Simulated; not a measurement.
Q: Ta (bcc (W type), Im-3m) is relaxed with DFT-PBE with PAW potentials. What lattice parameters of the conventional cell result?

A: a = 3.319 Å.

Measured, for comparison: a (Å) 3.299 [static lattice; 0 K; as given in Daniel Mejia-Rodriguez, S. B. Trickey, Physical review. B. (2018), arXiv:1807.09216] against 3.319. The calculation is for a static lattice.

The cell was relaxed with PBE under the symmetry of its start. The run is not spin-polarised. Scalar-relativistic: spin–orbit coupling is off unless named, which matters more the heavier the elements.

Potentials: the later of the program's two PAW sets.
